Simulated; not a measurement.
BeO: computed property card

BeO:
```
BeO
1.0
    2.69026     0.00000     0.00000
   -1.34513     2.32984     0.00000
    0.00000     0.00000     4.36940
Be O
2 2
Cartesian
  0.00000   1.55322   4.36894
  1.34513   0.77661   2.18424
  0.00000   1.55322   1.64991
  1.34513   0.77661   3.83460
```

Space group P6_3mc (No. 186), wurtzite; conventional cell a = 2.6903 Å, b = 2.6903 Å, c = 4.3694 Å, α = 90.00°, β = 90.00°, γ = 120.00°.

Method: plane-wave PAW r²SCAN. Geometry: relaxed at this level of theory. Other levels are named where they apply.

### Cell and energy

```
Quantity                                                       Value
-----------------------------------------------------  -------------
Volume per atom                                              6.85 Å³
Density                                                   3.03 g/cm³
Formation energy from the elements (no fitted shifts)  -2.96 eV/atom
```

### Electronic structure

```
Item                                                          Result
----------------------------  --------------------------------------
Band gap                                            8.55 eV (direct)
Valence-band maximum                                            at Γ
Conduction-band minimum                                         at Γ
Electron effective mass       0.53, 0.61, 0.61 mₑ (principal values)
Hole effective mass             0.38, 3.3, 3.3 mₑ (principal values)
HSE06 gap on the r²SCAN cell                                 9.58 eV
```

### Mechanics

```
Quantity                                                                                                      Value
-----------------------------------------------------------  ------------------------------------------------------
Bulk modulus (Birch–Murnaghan fit)                                                                          225 GPa
Pressure derivative B′                                                                                          3.7
Elastic constants (relaxed ions, GPa)                        C11 = 462, C12 = 126, C13 = 87.5, C33 = 501, C44 = 149
Mechanical stability                                                         stable (all eigenvalues of C positive)
Hill bulk and shear moduli                                                                          225 and 167 GPa
Young's modulus                                                                                             401 GPa
Poisson's ratio                                                                                                0.20
Debye temperature from the elastic constants                                                                 1280 K
Piezoelectric stress constants (proper, relaxed ions, C/m²)        e15 = e24 = -0.04, e31 = e32 = -0.16, e33 = 0.25
```

### Dielectric response

```
Property                                                                     Result
--------------------------------------------------------  -------------------------
Electronic dielectric constant ε∞ (DFPT)                  2.93 (xx = yy), 2.98 (zz)
Static dielectric constant ε0 (ions relaxed, cell fixed)  6.68 (xx = yy), 7.46 (zz)
Born charges (a third of the trace)                             Be +1.83, O -1.83 e
Largest static χ(2) component                                             0.50 pm/V
```

### Phonons

```
Item                                                                      Result
--------------------------------------------------  ----------------------------
Highest zone-centre frequency (without LO–TO term)                     897 cm^-1
Zone-centre stability                                     no imaginary mode at Γ
Dynamical stability on the path                     stable (no imaginary branch)
Zero-point energy                                                 117.2 meV/atom
Vibrational entropy at 300 K                              6.8 J/(K·mol of atoms)
```

### Charges

```
Item                         Value
-------------  -------------------
Bader charges  Be +1.76, O -1.76 e
```

Measured values beside these (the calculation is for a static lattice, so differences also hold thermal and zero-point effects unless the basis says static lattice):

| quantity | measured | r²SCAN | basis and source |
|---|---|---|---|
| gap (eV) | 11.29 | 8.55; HSE06 9.58 | Γ/Γ; static lattice; as given in Anna Miglio, Véronique Brousseau-Couture, Emile Godbout et al., npj Computational Materials (2020), arXiv:2011.12765 |
| ε∞ | 2.95 | 2.95 | temperature not stated; as given in Jiangang He, Cesare Franchini, Journal of Physics Condensed Matter (2017), arXiv:1706.08159 |
| K_Hill (GPa) | 224 | 225 | temperature not stated; as given in Cormac Toher, Corey Oses, Jose J. Plata et al., Physical Review Materials (2017), arXiv:1611.05714 |
| C11 (GPa) | 461 | 462 | temperature not stated; as given in arXiv:1811.08464 |
| C12 (GPa) | 126 | 126 | temperature not stated; as given in arXiv:1811.08464 |
| C13 (GPa) | 88.5 | 87.5 | temperature not stated; as given in arXiv:1811.08464 |
| C33 (GPa) | 492 | 501 | temperature not stated; as given in arXiv:1811.08464 |
| C44 (GPa) | 148 | 149 | temperature not stated; as given in arXiv:1811.08464 |

The cell was relaxed with r²SCAN under the symmetry of its start. Signs of piezoelectric constants follow the polarity of the cell as given. The references are the lowest solids computed at this level, not always the standard phases (solids in place of the gases).

Potentials: the earlier of the program's two PAW sets. The files were generated under PBE; for other functionals the program regenerates the frozen cores, and for LDA and PBEsol the local potential too.
